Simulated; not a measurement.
# BH₄ (doublet): SPW92, PBE, r2SCAN, PBE0, B3LYP over a scan of the distance B1–H5, cc-pVTZ, part 2 of 3

Gaussian basis; cc-pVTZ, all electrons in the functionals.

### 15 r2SCAN, 1.220 Å

Input file in.yaml:

```yaml
crystal:
  periodic: [false, false, false]
  atoms:
    - {symbol: B, position_ang: [0.000000, 0.000000, 0.000000]}
    - {symbol: H, position_ang: [0.414685, 0.812495, 0.810653]}
    - {symbol: H, position_ang: [-0.424327, -0.807694, 0.810461]}
    - {symbol: H, position_ang: [-0.412812, 0.808646, -0.815443]}
    - {symbol: H, position_ang: [0.422454, -0.813448, -0.805671]}
basis:
  gaussian: {orbitals: cc-pVTZ}
magnetization: {spin_polarized: true, initial_magnetization: 1}
hamiltonian: {xc: {name: r2SCAN}}
```

Run with:

```console
$ dft run in.yaml --threads 2 --pin off --events-out ev --progress --plain --max-ram 24576MiB --backend cuda --devices 0, --max-vram 18GiB
```

Log (excerpt; [...] marks lines left out):

```text
Functional definition: r2SCAN
  name "r2SCAN"
  cite "Furness, Kaplan, Ning, Perdew & Sun, J. Phys. Chem. Lett. 11, 8208 (2020) doi:10.1021/acs.jpclett.0c02405"
  cite "Furness, Kaplan, Ning, Perdew & Sun, J. Phys. Chem. Lett. 11, 9248 (2020) doi:10.1021/acs.jpclett.0c03077"
  parent r2scan
[...]
452 factors; their error is unknown
[...]
mean field -738.03014099 eV, -27.1221074266 hartree, gradient 4.8e-5 eV, S^2 0.755736; 0 other end points of the search recorded, 0 dependent functions left out
reference -738.03015252 eV, -27.1221078502 hartree; 5, 4 occupied and 81, 82 virtual orbitals, 452 factors
Total energy: -738.03015252 eV, -27.1221078502 hartree
```

Run time: 3.5 s. Hardware: 1 × H100 (card shared with other runs) with 2 threads of AMD EPYC 7R13, shared host; peak host memory 0.75 GiB.

From the report: ⟨S²⟩ of the determinant 0.756 (pure doublet: 0.75).

### 16 r2SCAN, 1.349 Å

Input file in.yaml:

```yaml
crystal:
  periodic: [false, false, false]
  atoms:
    - {symbol: B, position_ang: [-0.003024, 0.005823, 0.005767]}
    - {symbol: H, position_ang: [0.411661, 0.818318, 0.816420]}
    - {symbol: H, position_ang: [-0.427351, -0.801871, 0.816228]}
    - {symbol: H, position_ang: [-0.415836, 0.814469, -0.809676]}
    - {symbol: H, position_ang: [0.463963, -0.893374, -0.884833]}
basis:
  gaussian: {orbitals: cc-pVTZ}
magnetization: {spin_polarized: true, initial_magnetization: 1}
hamiltonian: {xc: {name: r2SCAN}}
output: {forces: true}
```

Same command.

Log:

```text
Functional definition: r2SCAN
  name "r2SCAN"
  cite "Furness, Kaplan, Ning, Perdew & Sun, J. Phys. Chem. Lett. 11, 8208 (2020) doi:10.1021/acs.jpclett.0c02405"
  cite "Furness, Kaplan, Ning, Perdew & Sun, J. Phys. Chem. Lett. 11, 9248 (2020) doi:10.1021/acs.jpclett.0c03077"
  parent r2scan
  parameter k0 = 0.174
  parameter k1 = 0.065
  parameter a1 = 4.9479
  exchange = r2scan_x(k0 = k0, k1 = k1, a1 = a1)
  correlation = r2scan_c
452 factors; their error is unknown
mean field evaluation 1: about -735.9625 eV, gradient 1.7e1 eV
mean field evaluation 2: about -736.2844 eV, gradient 1.5e1 eV
mean field evaluation 4: about -737.9002 eV, gradient 8.4e-1 eV
mean field evaluation 8: about -737.8974 eV, gradient 7.5e-3 eV
mean field evaluation 16: about -737.8974 eV, gradient 4.8e-5 eV
mean field -737.89739312 eV, -27.1172290325 hartree, gradient 4.8e-5 eV, S^2 0.756365; 0 other end points of the search recorded, 0 dependent functions left out
the calculation of the forces begins
reference -737.89740470 eV, -27.1172294578 hartree; 5, 4 occupied and 81, 82 virtual orbitals, 452 factors
Total energy: -737.89740470 eV, -27.1172294578 hartree
Atom 0 at    -0.003024     0.005823     0.005767 Å, force     0.434156    -0.977819    -0.968993 eV/Å
Atom 1 at     0.411661     0.818318     0.816420 Å, force     0.102626    -0.032855    -0.031935 eV/Å
Atom 2 at    -0.427351    -0.801871     0.816228 Å, force     0.037886    -0.041640    -0.155632 eV/Å
Atom 3 at    -0.415836     0.814469    -0.809676 Å, force     0.037070    -0.156140    -0.040454 eV/Å
Atom 4 at     0.463963    -0.893374    -0.884833 Å, force    -0.611738     1.208455     1.197014 eV/Å
Dipole moment:     0.002470     0.001056     0.001067 e Å
```

Wall time 6.5 s (1 × H100 (card shared with other runs) with 2 threads of AMD EPYC 7R13, shared host); peak host memory 0.75 GiB.

From the report: ⟨S²⟩ of the determinant 0.756 (pure doublet: 0.75).

From 1.220 Å: +0.133 eV.

### 17 r2SCAN, 1.692 Å

Input file in.yaml:

```yaml
crystal:
  periodic: [false, false, false]
  atoms:
    - {symbol: B, position_ang: [-0.011087, 0.021349, 0.021145]}
    - {symbol: H, position_ang: [0.403598, 0.833844, 0.831798]}
    - {symbol: H, position_ang: [-0.435414, -0.786345, 0.831606]}
    - {symbol: H, position_ang: [-0.423899, 0.829995, -0.794298]}
    - {symbol: H, position_ang: [0.574637, -1.106480, -1.095902]}
basis:
  gaussian: {orbitals: cc-pVTZ}
magnetization: {spin_polarized: true, initial_magnetization: 1}
hamiltonian: {xc: {name: r2SCAN}}
output: {forces: true}
```

Same command.

Log:

```text
Functional definition: r2SCAN
  name "r2SCAN"
  cite "Furness, Kaplan, Ning, Perdew & Sun, J. Phys. Chem. Lett. 11, 8208 (2020) doi:10.1021/acs.jpclett.0c02405"
  cite "Furness, Kaplan, Ning, Perdew & Sun, J. Phys. Chem. Lett. 11, 9248 (2020) doi:10.1021/acs.jpclett.0c03077"
  parent r2scan
  parameter k0 = 0.174
  parameter k1 = 0.065
  parameter a1 = 4.9479
  exchange = r2scan_x(k0 = k0, k1 = k1, a1 = a1)
  correlation = r2scan_c
452 factors; their error is unknown
mean field evaluation 1: about -734.4759 eV, gradient 1.8e1 eV
mean field evaluation 2: about -732.5806 eV, gradient 2.2e1 eV
mean field evaluation 4: about -737.0282 eV, gradient 1.6e0 eV
mean field evaluation 8: about -737.0572 eV, gradient 5.6e-2 eV
mean field evaluation 16: about -737.0452 eV, gradient 5.0e-4 eV
mean field -737.04522650 eV, -27.0859124868 hartree, gradient 4.2e-5 eV, S^2 0.769516; 0 other end points of the search recorded, 0 dependent functions left out
the calculation of the forces begins
reference -737.04523836 eV, -27.0859129223 hartree; 5, 4 occupied and 81, 82 virtual orbitals, 452 factors
Total energy: -737.04523836 eV, -27.0859129223 hartree
Atom 0 at    -0.011087     0.021349     0.021145 Å, force     0.098893    -0.624618    -0.620244 eV/Å
Atom 1 at     0.403598     0.833844     0.831798 Å, force     0.466016    -0.110843    -0.106890 eV/Å
Atom 2 at    -0.435414    -0.786345     0.831606 Å, force     0.141395    -0.293750    -0.646645 eV/Å
Atom 3 at    -0.423899     0.829995    -0.794298 Å, force     0.138861    -0.649359    -0.288932 eV/Å
Atom 4 at     0.574637    -1.106480    -1.095902 Å, force    -0.845165     1.678570     1.662711 eV/Å
Dipole moment:     0.025840    -0.015840    -0.015563 e Å
```

Run time: 4.7 s. Hardware: 1 × H100 (card shared with other runs) with 2 threads of AMD EPYC 7R13, shared host; peak host memory 0.75 GiB.

From the report: ⟨S²⟩ of the determinant 0.770 (pure doublet: 0.75).

From 1.220 Å: +0.985 eV.

### 18 r2SCAN, 2.286 Å

Input file in.yaml:

```yaml
crystal:
  periodic: [false, false, false]
  atoms:
    - {symbol: B, position_ang: [-0.025051, 0.048236, 0.047775]}
    - {symbol: H, position_ang: [0.389634, 0.860732, 0.858428]}
    - {symbol: H, position_ang: [-0.449378, -0.759457, 0.858236]}
    - {symbol: H, position_ang: [-0.437863, 0.856883, -0.767668]}
    - {symbol: H, position_ang: [0.766299, -1.475533, -1.461426]}
basis:
  gaussian: {orbitals: cc-pVTZ}
magnetization: {spin_polarized: true, initial_magnetization: 1}
hamiltonian: {xc: {name: r2SCAN}}
output: {forces: true}
```

Launched as before.

Log:

```text
Functional definition: r2SCAN
  name "r2SCAN"
  cite "Furness, Kaplan, Ning, Perdew & Sun, J. Phys. Chem. Lett. 11, 8208 (2020) doi:10.1021/acs.jpclett.0c02405"
  cite "Furness, Kaplan, Ning, Perdew & Sun, J. Phys. Chem. Lett. 11, 9248 (2020) doi:10.1021/acs.jpclett.0c03077"
  parent r2scan
  parameter k0 = 0.174
  parameter k1 = 0.065
  parameter a1 = 4.9479
  exchange = r2scan_x(k0 = k0, k1 = k1, a1 = a1)
  correlation = r2scan_c
452 factors; their error is unknown
mean field evaluation 1: about -732.0127 eV, gradient 2.0e1 eV
mean field evaluation 2: about -724.9492 eV, gradient 2.9e1 eV
mean field evaluation 4: about -736.0786 eV, gradient 2.1e0 eV
mean field evaluation 8: about -736.1281 eV, gradient 2.9e-1 eV
mean field evaluation 16: about -736.1285 eV, gradient 1.1e-4 eV
mean field -736.12853617 eV, -27.0522247386 hartree, gradient 2.7e-5 eV, S^2 0.777777; 0 other end points of the search recorded, 0 dependent functions left out
the calculation of the forces begins
reference -736.12854883 eV, -27.0522252035 hartree; 5, 4 occupied and 81, 82 virtual orbitals, 452 factors
Total energy: -736.12854883 eV, -27.0522252035 hartree
Atom 0 at    -0.025051     0.048236     0.047775 Å, force    -1.287348     1.870868     1.850745 eV/Å
Atom 1 at     0.389634     0.860732     0.858428 Å, force     0.988475    -0.271635    -0.263036 eV/Å
Atom 2 at    -0.449378    -0.759457     0.858236 Å, force     0.273950    -0.706121    -1.398258 eV/Å
Atom 3 at    -0.437863     0.856883    -0.767668 Å, force     0.268975    -1.404322    -0.695926 eV/Å
Atom 4 at     0.766299    -1.475533    -1.461426 Å, force    -0.244052     0.511210     0.506474 eV/Å
Dipole moment:     0.085795    -0.073081    -0.072043 e Å
```

Run time: 2.3 s. Hardware: 1 × H100 (card shared with other runs) with 2 threads of AMD EPYC 7R13, shared host; peak host memory 0.76 GiB.

From the report: ⟨S²⟩ of the determinant 0.778 (pure doublet: 0.75).

From 1.220 Å: +1.902 eV.

### 19 r2SCAN, 3.318 Å

Input file in.yaml:

```yaml
crystal:
  periodic: [false, false, false]
  atoms:
    - {symbol: B, position_ang: [-0.049311, 0.094950, 0.094042]}
    - {symbol: H, position_ang: [0.365374, 0.907445, 0.904695]}
    - {symbol: H, position_ang: [-0.473638, -0.712744, 0.904503]}
    - {symbol: H, position_ang: [-0.462123, 0.903596, -0.721401]}
    - {symbol: H, position_ang: [1.099289, -2.116715, -2.096478]}
basis:
  gaussian: {orbitals: cc-pVTZ}
magnetization: {spin_polarized: true, initial_magnetization: 1}
hamiltonian: {xc: {name: r2SCAN}}
output: {forces: true}
```

Same command.

Log:

```text
Functional definition: r2SCAN
  name "r2SCAN"
  cite "Furness, Kaplan, Ning, Perdew & Sun, J. Phys. Chem. Lett. 11, 8208 (2020) doi:10.1021/acs.jpclett.0c02405"
  cite "Furness, Kaplan, Ning, Perdew & Sun, J. Phys. Chem. Lett. 11, 9248 (2020) doi:10.1021/acs.jpclett.0c03077"
  parent r2scan
  parameter k0 = 0.174
  parameter k1 = 0.065
  parameter a1 = 4.9479
  exchange = r2scan_x(k0 = k0, k1 = k1, a1 = a1)
  correlation = r2scan_c
452 factors; their error is unknown
mean field evaluation 1: about -730.3101 eV, gradient 2.2e1 eV
mean field evaluation 2: about -720.8333 eV, gradient 2.9e1 eV
mean field evaluation 4: about -735.8359 eV, gradient 2.3e0 eV
mean field evaluation 8: about -735.8790 eV, gradient 1.0e-1 eV
mean field evaluation 16: about -735.8653 eV, gradient 7.0e-3 eV
mean field -735.86527031 eV, -27.0425498966 hartree, gradient 7.3e-5 eV, S^2 0.750579; 0 other end points of the search recorded, 0 dependent functions left out
the calculation of the forces begins
reference -735.86528440 eV, -27.0425504144 hartree; 5, 4 occupied and 81, 82 virtual orbitals, 452 factors
Total energy: -735.86528440 eV, -27.0425504144 hartree
Atom 0 at    -0.049311     0.094950     0.094042 Å, force    -1.782862     2.811629     2.782463 eV/Å
Atom 1 at     0.365374     0.907445     0.904695 Å, force     1.141724    -0.322727    -0.312743 eV/Å
Atom 2 at    -0.473638    -0.712744     0.904503 Å, force     0.330728    -0.859804    -1.655105 eV/Å
Atom 3 at    -0.462123     0.903596    -0.721401 Å, force     0.325010    -1.662470    -0.847689 eV/Å
Atom 4 at     1.099289    -2.116715    -2.096478 Å, force    -0.014601     0.033372     0.033073 eV/Å
Dipole moment:     0.105019    -0.075490    -0.074302 e Å
```

It took 5.5 s on 1 × H100 (card shared with other runs) with 2 threads of AMD EPYC 7R13, shared host; peak host memory 0.76 GiB.

From the report: ⟨S²⟩ of the determinant 0.751 (pure doublet: 0.75).

From 1.220 Å: +2.165 eV.

### 20 PBE0, 1.081 Å

Input file in.yaml:

```yaml
crystal:
  periodic: [false, false, false]
  atoms:
    - {symbol: B, position_ang: [0.003276, -0.006308, -0.006248]}
    - {symbol: H, position_ang: [0.417961, 0.806187, 0.804405]}
    - {symbol: H, position_ang: [-0.421051, -0.814002, 0.804213]}
    - {symbol: H, position_ang: [-0.409536, 0.802338, -0.821691]}
    - {symbol: H, position_ang: [0.377488, -0.726865, -0.719916]}
basis:
  gaussian: {orbitals: cc-pVTZ}
magnetization: {spin_polarized: true, initial_magnetization: 1}
hamiltonian: {xc: {name: PBE0}}
output: {forces: true, orbitals: {seedname: orbitals}}
```

The command is unchanged.

Log (excerpt; [...] marks lines left out):

```text
Functional definition: PBE0
  name "PBE0"
  cite "Adamo & Barone, J. Chem. Phys. 110, 6158 (1999) doi:10.1063/1.478522"
  cite "Perdew, Burke & Ernzerhof, Phys. Rev. Lett. 77, 3865 (1996) doi:10.1103/PhysRevLett.77.3865"
  parent pbe
[...]
452 factors; their error is unknown
[...]
mean field -737.08291527 eV, -27.0872975233 hartree, gradient 8.8e-5 eV, S^2 0.754441; 0 other end points of the search recorded, 0 dependent functions left out
[...]
Atom 1 at     0.417961     0.806187     0.804405 Å, force    -0.106759    -0.006781    -0.007498 eV/Å
Atom 2 at    -0.421051    -0.814002     0.804213 Å, force    -0.021793     0.081244     0.106985 eV/Å
Atom 3 at    -0.409536     0.802338    -0.821691 Å, force    -0.021605     0.107616     0.080457 eV/Å
Atom 4 at     0.377488    -0.726865    -0.719916 Å, force     1.378842    -2.668060    -2.642601 eV/Å
Dipole moment:    -0.001087    -0.000217    -0.000223 e Å
```

Wall time 3.7 s (1 × H100 (card shared with other runs) with 2 threads of AMD EPYC 7R13, shared host); peak host memory 0.76 GiB.

From the report: ⟨S²⟩ of the determinant 0.754 (pure doublet: 0.75).

### 21 PBE0, 1.220 Å

Input file in.yaml:

```yaml
crystal:
  periodic: [false, false, false]
  atoms:
    - {symbol: B, position_ang: [0.000000, 0.000000, 0.000000]}
    - {symbol: H, position_ang: [0.414685, 0.812495, 0.810653]}
    - {symbol: H, position_ang: [-0.424327, -0.807694, 0.810461]}
    - {symbol: H, position_ang: [-0.412812, 0.808646, -0.815443]}
    - {symbol: H, position_ang: [0.422454, -0.813448, -0.805671]}
basis:
  gaussian: {orbitals: cc-pVTZ}
magnetization: {spin_polarized: true, initial_magnetization: 1}
hamiltonian: {xc: {name: PBE0}}
output: {orbitals: {seedname: orbitals}}
```

The command is unchanged.

Log (excerpt; [...] marks lines left out):

```text
Functional definition: PBE0
  name "PBE0"
  cite "Adamo & Barone, J. Chem. Phys. 110, 6158 (1999) doi:10.1063/1.478522"
  cite "Perdew, Burke & Ernzerhof, Phys. Rev. Lett. 77, 3865 (1996) doi:10.1103/PhysRevLett.77.3865"
  parent pbe
[...]
452 factors; their error is unknown
[...]
mean field -737.32806819 eV, -27.0963067270 hartree, gradient 2.0e-5 eV, S^2 0.754536; 0 other end points of the search recorded, 0 dependent functions left out
reference -737.32809377 eV, -27.0963076672 hartree; 5, 4 occupied and 81, 82 virtual orbitals, 452 factors
Total energy: -737.32809377 eV, -27.0963076672 hartree
```

Run time: 3.2 s. Hardware: 1 × H100 (card shared with other runs) with 2 threads of AMD EPYC 7R13, shared host; peak host memory 0.75 GiB.

From the report: ⟨S²⟩ of the determinant 0.755 (pure doublet: 0.75).

### 22 PBE0, 1.349 Å

Input file in.yaml:

```yaml
crystal:
  periodic: [false, false, false]
  atoms:
    - {symbol: B, position_ang: [-0.003024, 0.005823, 0.005767]}
    - {symbol: H, position_ang: [0.411661, 0.818318, 0.816420]}
    - {symbol: H, position_ang: [-0.427351, -0.801871, 0.816228]}
    - {symbol: H, position_ang: [-0.415836, 0.814469, -0.809676]}
    - {symbol: H, position_ang: [0.463963, -0.893374, -0.884833]}
basis:
  gaussian: {orbitals: cc-pVTZ}
magnetization: {spin_polarized: true, initial_magnetization: 1}
hamiltonian: {xc: {name: PBE0}}
output: {forces: true, orbitals: {seedname: orbitals}}
```

The command is unchanged.

Log (excerpt; [...] marks lines left out):

```text
Functional definition: PBE0
  name "PBE0"
  cite "Adamo & Barone, J. Chem. Phys. 110, 6158 (1999) doi:10.1063/1.478522"
  cite "Perdew, Burke & Ernzerhof, Phys. Rev. Lett. 77, 3865 (1996) doi:10.1103/PhysRevLett.77.3865"
  parent pbe
[...]
452 factors; their error is unknown
[...]
mean field -737.19683733 eV, -27.0914840818 hartree, gradient 3.7e-5 eV, S^2 0.755096; 0 other end points of the search recorded, 0 dependent functions left out
[...]
Atom 1 at     0.411661     0.818318     0.816420 Å, force     0.099568    -0.016869    -0.016064 eV/Å
Atom 2 at    -0.427351    -0.801871     0.816228 Å, force     0.038379    -0.068322    -0.138602 eV/Å
Atom 3 at    -0.415836     0.814469    -0.809676 Å, force     0.037874    -0.139272    -0.067232 eV/Å
Atom 4 at     0.463963    -0.893374    -0.884833 Å, force    -0.624663     1.205037     1.193524 eV/Å
Dipole moment:     0.002888    -0.000858    -0.000832 e Å
```

Wall time 5.5 s (1 × H100 (card shared with other runs) with 2 threads of AMD EPYC 7R13, shared host); peak host memory 0.76 GiB.

From the report: ⟨S²⟩ of the determinant 0.755 (pure doublet: 0.75).

From 1.220 Å: +0.131 eV.

### 23 PBE0, 1.692 Å

Input file in.yaml:

```yaml
crystal:
  periodic: [false, false, false]
  atoms:
    - {symbol: B, position_ang: [-0.011087, 0.021349, 0.021145]}
    - {symbol: H, position_ang: [0.403598, 0.833844, 0.831798]}
    - {symbol: H, position_ang: [-0.435414, -0.786345, 0.831606]}
    - {symbol: H, position_ang: [-0.423899, 0.829995, -0.794298]}
    - {symbol: H, position_ang: [0.574637, -1.106480, -1.095902]}
basis:
  gaussian: {orbitals: cc-pVTZ}
magnetization: {spin_polarized: true, initial_magnetization: 1}
hamiltonian: {xc: {name: PBE0}}
output: {forces: true, orbitals: {seedname: orbitals}}
```

Launched as before.

Log (excerpt; [...] marks lines left out):

```text
Functional definition: PBE0
  name "PBE0"
  cite "Adamo & Barone, J. Chem. Phys. 110, 6158 (1999) doi:10.1063/1.478522"
  cite "Perdew, Burke & Ernzerhof, Phys. Rev. Lett. 77, 3865 (1996) doi:10.1103/PhysRevLett.77.3865"
  parent pbe
[...]
452 factors; their error is unknown
[...]
mean field -736.33902409 eV, -27.0599600269 hartree, gradient 5.8e-5 eV, S^2 0.766182; 0 other end points of the search recorded, 0 dependent functions left out
[...]
Atom 1 at     0.403598     0.833844     0.831798 Å, force     0.474789    -0.108240    -0.104240 eV/Å
Atom 2 at    -0.435414    -0.786345     0.831606 Å, force     0.128443    -0.340492    -0.647062 eV/Å
Atom 3 at    -0.423899     0.829995    -0.794298 Å, force     0.126238    -0.649961    -0.335761 eV/Å
Atom 4 at     0.574637    -1.106480    -1.095902 Å, force    -0.863203     1.689774     1.673721 eV/Å
Dipole moment:     0.029190    -0.026491    -0.026128 e Å
```

It took 4.2 s on 1 × H100 (card shared with other runs) with 2 threads of AMD EPYC 7R13, shared host; peak host memory 0.76 GiB.

From the report: ⟨S²⟩ of the determinant 0.766 (pure doublet: 0.75).

From 1.220 Å: +0.989 eV.

[end of part 2 of 3]
